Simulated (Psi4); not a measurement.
**UM06-2X/cc-pVTZ run of NO2 (nitrogen dioxide)**

What is the energy change on altering one bond length of NO2 (nitrogen dioxide) at UM06-2X/cc-pVTZ? 

Program for the calculation: Psi4 1.11.

4 further runs of the same task are left out: 4 that didn't finish.

**The experiment to reproduce.**

From NIST CCCBDB, for the gas: dipole moment 0.32 D.

How close the calculation comes is told below.

**1. Starting point**

The species is NO2 (3 atoms), meant as a doublet with charge 0. SMILES: `[O]N=O`. Geometry: relaxed at PBE0-D4/def2-TZVP.

Bond lengths: O1–N2 1.183 Å, N2–O3 1.183 Å. Angles: O1–N2–O3 134.8°.

**2. A single-point energy at UM06-2X/cc-pVTZ**

Contents of no2.json:

```json
{
 "schema_name": "qcschema_input",
 "schema_version": 1,
 "molecule": {
  "schema_name": "qcschema_molecule",
  "schema_version": 2,
  "symbols": ["O", "N", "O"],
  "geometry": [0.39638895, -2.04504271, 0.00117163, -0.50166559, -0.0172154, -0.27569214, 0.10523885, 2.06225812, 0.27452051],
  "molecular_charge": 0,
  "molecular_multiplicity": 2,
  "fix_symmetry": "c1"
 },
 "driver": "energy",
 "model": {
  "method": "m06-2x",
  "basis": "cc-pVTZ"
 },
 "keywords": {
  "reference": "uks",
  "puream": true,
  "e_convergence": 1e-09,
  "d_convergence": 1e-08,
  "scf_type": "pk",
  "dft_radial_points": 99,
  "dft_spherical_points": 590,
  "maxiter": 100,
  "scf_properties": ["DIPOLE", "LOWDIN_CHARGES", "WIBERG_LOWDIN_INDICES"]
 }
}
```

Started as:

```bash
$ psi4 --qcschema no2.json -n 1 --memory 2200MB
```

stdout, cut to the lines that bear on the results:

```text
[...]
  Running in c1 symmetry.
[...]
  Nuclear repulsion =   65.620562330016966
[...]
  Multiplicity = 2
[...]
  Nalpha       = 12
  Nbeta        = 11
[...]
    Number of basis functions: 90
[...]
   @UKS iter   1:  -204.99388224927978   -2.26106e-01   5.41363e-03 ADIIS/DIIS
[...]
   @UKS iter  12:  -205.07077058635258   -6.50857e-12   6.83013e-09 DIIS
[...]
   @S^2 Observed:                7.549037030E-01
[...]
    Orbital Energies [Eh]
    ---------------------
    Alpha Occupied:
       1A    -19.742095     2A    -19.742069     3A    -15.011262
       4A     -1.434399     5A     -1.274836     6A     -0.786827
       7A     -0.687042     8A     -0.671619     9A     -0.670120
      10A     -0.477065    11A     -0.453345    12A     -0.362986
    Alpha Virtual:
      13A     -0.032469    14A      0.256251    15A      0.340696
      16A      0.441709    17A      0.446957    18A      0.449111
      19A      0.536867    20A      0.592147    21A      0.641027
      22A      0.647167    23A      0.666980    24A      0.704435
      25A      0.706440    26A      0.960548    27A      0.961619
[...]
  @UKS Final Energy:  -205.07077058635258
   => Energetics <=
    Nuclear Repulsion Energy =             65.6205623300169663
    One-Electron Energy =                -409.8624673470920925
    Two-Electron Energy =                 150.6771434671467489
    DFT Exchange-Correlation Energy =     -11.5060090364242171
    Empirical Dispersion Energy =           0.0000000000000000
    VV10 Nonlocal Energy =                  0.0000000000000000
    Total Energy =                       -205.0707705863525803
[...]
 Multipole Moments:
 ------------------------------------------------------------------------------------
     Multipole            Electronic (a.u.)      Nuclear  (a.u.)        Total (a.u.)
 ------------------------------------------------------------------------------------
 L = 1.  Multiply by 2.5417464519 to convert [e a0] to [Debye]
 Dipole X            :         -0.1610583            0.0022473           -0.1588110
 Dipole Y            :         -0.0048740            0.0000679           -0.0048061
 Dipole Z            :         -0.0000000           -0.0000000           -0.0000000
 Magnitude           :                                                    0.1588837
[...]
```

The result, in JSON:

```text
{
 "driver": "energy",
 "model": {
  "method": "m06-2x",
  "basis": "cc-pVTZ"
 },
 "success": true,
 "return_result": -205.07077058635258,
 "properties": {
  "calcinfo_nbasis": 90,
  "calcinfo_nmo": 90,
  "calcinfo_nalpha": 12,
  "calcinfo_nbeta": 11,
  "calcinfo_natom": 3,
  "nuclear_repulsion_energy": 65.62056233001697,
  "return_energy": -205.07077058635258,
  "scf_one_electron_energy": -409.8624673470921,
  "scf_two_electron_energy": 150.67714346714675,
  "scf_xc_energy": -11.506009036424217,
  "scf_dipole_moment": [-0.15881095140011336, -0.004806119334938658, -2.926261970356455e-15],
  "scf_total_energy": -205.07077058635258,
  "scf_iterations": 12
 }
}
```

It took 25 s on 1 thread of Intel Xeon Platinum 8259CL at 2.50GHz (Skylake/Cascade Lake), shared host; peak memory 1.3 GiB.

**3. The distorted shape: energy and gradient at UM06-2X/cc-pVTZ**

Contents of calc.py:

```python
import psi4

psi4.set_memory(2200000000)
psi4.set_num_threads(1)
psi4.set_output_file('run.log', False)

molecule = psi4.geometry("""
0 2
O
N 1 1.182713
O 2 1.5375 1 134.7938
symmetry c1
no_reorient
no_com
""")

psi4.set_options({
    'basis': 'cc-pVTZ',
    'reference': 'uks',
    'puream': True,
    'e_convergence': 1e-09,
    'd_convergence': 1e-08,
    'scf_type': 'pk',
    'dft_radial_points': 99,
    'dft_spherical_points': 590,
    'maxiter': 100,
})

energy_value, wavefunction = psi4.gradient('M06-2X', return_wfn=True)
psi4.oeprop(wavefunction, 'MULLIKEN_CHARGES', 'DIPOLE', 'WIBERG_LOWDIN_INDICES', title='M06-2X')
print('gradient / Eh bohr^-1')
print(energy_value.np.round(6))
print(f'energy = {wavefunction.energy():.10f} Eh')
for k, v in sorted(psi4.core.scalar_variables().items()):
    print(f'{k:45s} {v:18.10f}')
```

Started as:

```bash
$ python calc.py
```

run.log, cut to the lines that bear on the results:

```text
[...]
  Running in c1 symmetry.
[...]
  Nuclear repulsion =   57.796277627886340
[...]
  Multiplicity = 2
[...]
  Nalpha       = 12
  Nbeta        = 11
[...]
    Number of basis functions: 90
[...]
   @UKS iter   1:  -204.83689524153684   -6.66214e-01   6.78228e-03 DIIS/ADIIS
[...]
   @UKS iter  22:  -204.99767280006262   -6.62226e-12   7.29001e-09 DIIS
[...]
   @S^2 Observed:                7.752149133E-01
[...]
  @UKS Final Energy:  -204.99767280006262
   => Energetics <=
    Nuclear Repulsion Energy =             57.7962776278863402
    One-Electron Energy =                -394.5516535973871441
    Two-Electron Energy =                 143.1681190533331289
    DFT Exchange-Correlation Energy =     -11.4104158838949648
    Empirical Dispersion Energy =           0.0000000000000000
    VV10 Nonlocal Energy =                  0.0000000000000000
    Total Energy =                       -204.9976728000626167
[...]
  -Total Gradient:
     Atom            X                  Y                   Z
    ------   -----------------  -----------------  -----------------
       1       -0.019911174949     0.096038029447    -0.000000000000
       2       -0.049386982216    -0.005658155786     0.000000000000
       3        0.069285722759    -0.090383258006     0.000000000000
[...]
 Multipole Moments:
 ------------------------------------------------------------------------------------
     Multipole            Electronic (a.u.)      Nuclear  (a.u.)        Total (a.u.)
 ------------------------------------------------------------------------------------
 L = 1.  Multiply by 2.5417464519 to convert [e a0] to [Debye]
 Dipole X            :         -0.3131626            0.0026983           -0.3104643
 Dipole Y            :          0.4508376            0.0002460            0.4510835
 Dipole Z            :         -0.0000000            0.0000000           -0.0000000
 Magnitude           :                                                    0.5475988
[...]
  Mulliken Charges: (a.u.)
   Center  Symbol    Alpha    Beta     Spin     Total
       1     O     4.08062  3.96646  0.11416 -0.04707
       2     N     3.48732  3.23830  0.24902  0.27439
       3     O     4.43206  3.79525  0.63682 -0.22731
   Total alpha = 12.00000, Total beta = 11.00000, Total charge =  0.00000
  Wiberg Bond Indices using Orthogonal Lowdin Orbitals:
  Total Bond Index:
  Irrep: 1 Size: 3 x 3
[...]
```

Standard output:

```text
gradient / Eh bohr^-1
[[-0.019911  0.096038 -0.      ]
 [-0.049387 -0.005658  0.      ]
 [ 0.069286 -0.090383  0.      ]]
energy = -204.9976728001 Eh
CURRENT ENERGY                                   -204.9976728001
CURRENT REFERENCE ENERGY                         -204.9976728001
DD SOLVATION ENERGY                                 0.0000000000
DFT FUNCTIONAL TOTAL ENERGY                      -204.9976728001
DFT TOTAL ENERGY                                 -204.9976728001
DFT VV10 ENERGY                                     0.0000000000
DFT XC ENERGY                                     -11.4104158839
GRID ELECTRONS ALPHA                               12.0000000363
GRID ELECTRONS BETA                                11.0000000321
GRID ELECTRONS TOTAL                               23.0000000684
NUCLEAR REPULSION ENERGY                           57.7962776279
ONE-ELECTRON ENERGY                              -394.5516535974
PCM POLARIZATION ENERGY                             0.0000000000
PE ENERGY                                           0.0000000000
SCF ITERATION ENERGY                             -204.9976728001
SCF ITERATIONS                                     22.0000000000
SCF TOTAL ENERGY                                 -204.9976728001
TWO-ELECTRON ENERGY                               143.1681190533
XC GRID RADIAL POINTS                              99.0000000000
XC GRID SPHERICAL POINTS                          590.0000000000
XC GRID TOTAL POINTS                           165932.0000000000
```

Run time: 47 s. Hardware: 1 thread of Intel Xeon Platinum 8259CL at 2.50GHz (Skylake/Cascade Lake), shared host; peak memory 1.3 GiB.

**4. What came out**

At UM06-2X/cc-pVTZ:

| quantity | value |
| --- | --- |
| first shape: total energy | -205.07077 Eh |
| first shape: dipole moment | 0.40 D |
| first shape: HOMO energy (highest over α and β) | -9.88 eV |
| first shape: LUMO energy (lowest over α and β) | -2.58 eV |
| first shape: ⟨S²⟩ | 0.755 |
| distorted shape: total energy | -204.99767 Eh |
| distorted shape: dipole moment | 1.39 D |
| distorted shape: HOMO energy (highest over α and β) | -10.52 eV |
| distorted shape: LUMO energy (lowest over α and β) | -3.44 eV |
| distorted shape: ⟨S²⟩ | 0.775 |
| distorted shape: largest force on an atom | 5.856 eV/Å |
| energy change with the N2–O3 bond stretched from 1.183 to 1.538 Å | 1.989 eV |

With the N2–O3 bond stretched from 1.183 to 1.538 Å the energy rises by 1.99 eV (46 kcal/mol). The first shape isn't relaxed at this level, so the change isn't measured from a minimum. The measured dipole moment is 0.32 D (NIST CCCBDB); the computed value is 0.08 D (26 %) too high. Mulliken charges (distorted shape) run from -0.23 on O3 to +0.27 on N2; they depend strongly on the basis.
